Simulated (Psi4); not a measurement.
# HF/STO-3G run of N2 (nitrogen)

Aim: the vertical ionisation energy of N2 (nitrogen) at HF/STO-3G, from 2 runs. 

The calculation is run with Psi4 1.11.

1 further run of the same task is left out (it didn't finish).

**Measured values to compare with.**

From NIST CCCBDB, for the gas: vertical ionisation energy 15.58 eV.

The results are compared with them further down.

## Step 1: Starting point

N2: 2 atoms, total charge 0, spin state singlet. SMILES: `N#N`. The coordinates come from a PBE0-D4/def2-TZVP relaxation.

Bond lengths: N1–N2 1.090 Å.

## Step 2: A single-point energy at HF/STO-3G

n2.xyz reads:

```xyz
2
N2
N      0.465500    -0.150300     0.239800
N     -0.465500     0.150300    -0.239800
```

n2.py reads:

```python
import psi4

psi4.set_memory('1600 MB')
psi4.set_num_threads(1)
psi4.core.set_output_file('output.dat', False)

with open('n2.xyz') as f:
    atoms = ''.join(f.readlines()[2:])
m = psi4.geometry('0 1\n' + atoms + 'symmetry c1')

psi4.set_options({
    'basis': 'STO-3G',
    'reference': 'rhf',
    'puream': True,
    'e_convergence': 1e-09,
    'd_convergence': 1e-08,
    'scf_type': 'pk',
})

e, wfn = psi4.energy('hf', molecule=m, return_wfn=True)
psi4.oeprop(wfn, 'MULLIKEN_CHARGES', 'QUADRUPOLE', 'MAYER_INDICES')
print(f'total energy {e:.8f} hartree = {e * 27.211386:.5f} eV')
```

Launch:

```console
$ python n2.py
```

output.dat:

```text
[...]
  Running in c1 symmetry.
[...]
  Nuclear repulsion =   23.798341769446306
[...]
  Multiplicity = 1
[...]
  Nalpha       = 7
  Nbeta        = 7
[...]
    Number of basis functions: 10
[...]
   @RHF iter   1:  -107.49054588837637   -1.02912e+00   6.97109e-03 DIIS/ADIIS
[...]
   @RHF iter   5:  -107.49338027506320   -1.06581e-12   1.03480e-10 DIIS
[...]
    Orbital Energies [Eh]
    ---------------------
    Doubly Occupied:
       1A    -15.520846     2A    -15.518751     3A     -1.450508
       4A     -0.721413     5A     -0.578668     6A     -0.578668
       7A     -0.541529
[...]
  @RHF Final Energy:  -107.49338027506320
   => Energetics <=
    Nuclear Repulsion Energy =             23.7983417694463064
    One-Electron Energy =                -192.7626777844483286
    Two-Electron Energy =                  61.4709557399388302
    Total Energy =                       -107.4933802750632026
[...]
 Multipole Moments:
 ------------------------------------------------------------------------------------
     Multipole            Electronic (a.u.)      Nuclear  (a.u.)        Total (a.u.)
 ------------------------------------------------------------------------------------
 L = 1.  Multiply by 2.5417464519 to convert [e a0] to [Debye]
 Dipole X            :         -0.0000000            0.0000000           -0.0000000
 Dipole Y            :          0.0000000            0.0000000            0.0000000
 Dipole Z            :         -0.0000000            0.0000000           -0.0000000
 Magnitude           :                                                    0.0000000
 L = 2.  Multiply by 1.3450342976 to convert [e a0^2] to [Debye ang]
 Quadrupole XX       :        -23.5913543           14.8377077           -8.7536466
 Quadrupole XY       :         -0.0000000            0.0000000           -0.0000000
[...]
  Mulliken Charges: (a.u.)
   Center  Symbol    Alpha    Beta     Spin     Total
       1     N     3.50000  3.50000  0.00000 -0.00000
       2     N     3.50000  3.50000  0.00000  0.00000
   Total alpha =  7.00000, Total beta =  7.00000, Total charge = -0.00000
  Mayer Bond Indices:
[...]
```

The script printed:

```text
total energy -107.49338028 hartree = -2925.04386 eV
```

Run time: 1.1 s. Hardware: 1 thread of AMD EPYC 9R45 (Zen 5), shared host; peak memory 0.18 GiB.

## Step 3: The doublet cation: energy and forces at UHF/STO-3G

n2.in reads:

```
memory 1600 mb

molecule geom {
  1 2
  N      0.465500    -0.150300     0.239800
  N     -0.465500     0.150300    -0.239800
  units angstrom
  symmetry c1
}

set globals {
  reference uhf
  puream true
  e_convergence 1e-09
  d_convergence 1e-08
  scf_type pk
  maxiter 200
}

result, w = gradient('hf/STO-3G', return_wfn=True)
oeprop(w, 'DIPOLE', 'MULLIKEN_CHARGES', 'LOWDIN_CHARGES', title='HF')
```

Launch:

```console
$ psi4 -n 1 n2.in n2.out
```

n2.out:

```text
[...]
  Running in c1 symmetry.
[...]
  Nuclear repulsion =   23.798341769446306
[...]
  Multiplicity = 2
[...]
  Nalpha       = 7
  Nbeta        = 6
[...]
    Number of basis functions: 10
[...]
   @UHF iter   1:  -106.94457644191343   -4.83152e-01   1.36819e-02 DIIS/ADIIS
[...]
   @UHF iter   7:  -106.96063664494473   -3.56835e-11   3.69230e-09 DIIS
[...]
   @S^2 Observed:                7.621286738E-01
[...]
    Orbital Energies [Eh]
    ---------------------
    Alpha Occupied:
       1A    -16.199922     2A    -16.197763     3A     -1.982087
       4A     -1.283924     5A     -1.136768     6A     -1.090773
       7A     -1.090773
    Alpha Virtual:
       8A     -0.251151     9A     -0.251151    10A      0.556599
    Beta Occupied:
       1A    -16.188889     2A    -16.187601     3A     -1.943335
       4A     -1.067944     5A     -1.067944     6A     -1.062606
[...]
  @UHF Final Energy:  -106.96063664494473
   => Energetics <=
    Nuclear Repulsion Energy =             23.7983417694463064
    One-Electron Energy =                -185.0176287096254271
    Two-Electron Energy =                  54.2586502952343963
    Total Energy =                       -106.9606366449447421
  UHF NO Occupations:
  HONO-2 :    5  A 2.0000000
  HONO-1 :    6  A 1.9939172
[...]
  -Total Gradient:
     Atom            X                  Y                   Z
    ------   -----------------  -----------------  -----------------
       1       -0.331687945473    -0.000000000000     0.000000000000
       2        0.331687945473     0.000000000000    -0.000000000000
[...]
 Multipole Moments:
 ------------------------------------------------------------------------------------
     Multipole            Electronic (a.u.)      Nuclear  (a.u.)        Total (a.u.)
 ------------------------------------------------------------------------------------
 L = 1.  Multiply by 2.5417464519 to convert [e a0] to [Debye]
 Dipole X            :         -0.0000000            0.0000000           -0.0000000
 Dipole Y            :          0.0000000            0.0000000            0.0000000
 Dipole Z            :         -0.0000000            0.0000000           -0.0000000
 Magnitude           :                                                    0.0000000
[...]
  Mulliken Charges: (a.u.)
   Center  Symbol    Alpha    Beta     Spin     Total
       1     N     3.50000  3.00000  0.50000  0.50000
       2     N     3.50000  3.00000  0.50000  0.50000
   Total alpha =  7.00000, Total beta =  6.00000, Total charge =  1.00000
  Lowdin Charges: (a.u.)
   Center  Symbol    Alpha    Beta     Spin     Total
       1     N     3.50000  3.00000  0.50000  0.50000
       2     N     3.50000  3.00000  0.50000  0.50000
  Total alpha =  7.00000, Total beta =  6.00000, Total charge =  1.00000
[...]
```

It took 1.1 s on 1 thread of AMD EPYC 9R45 (Zen 5), shared host; peak memory 0.18 GiB.

## Step 4: Results

Level: HF/STO-3G.

| quantity | value |
| --- | --- |
| singlet N2: total energy | -107.49338 Eh |
| singlet N2: dipole moment | 0.00 D |
| singlet N2: HOMO energy | -14.74 eV |
| singlet N2: LUMO energy | 7.75 eV |
| singlet N2: HOMO–LUMO gap | 22.49 eV |
| doublet cation: total energy | -106.96064 Eh |
| doublet cation: HOMO energy (highest over α and β) | -28.91 eV |
| doublet cation: LUMO energy (lowest over α and β) | -14.23 eV |
| doublet cation: ⟨S²⟩ | 0.762 |
| doublet cation: largest force on an atom | 17.056 eV/Å |
| vertical ionisation energy (to the doublet cation) | 14.497 eV |

In words: Removing an electron at fixed nuclei costs 14.50 eV (334 kcal/mol). −ε(HOMO) before ionisation, 14.74 eV, is 0.24 eV above this ionisation energy. The measured vertical value is 15.58 eV (NIST CCCBDB): this level is 1.08 eV (7 %) too low. In a minimal basis such a difference can be off by several eV, whatever the method.
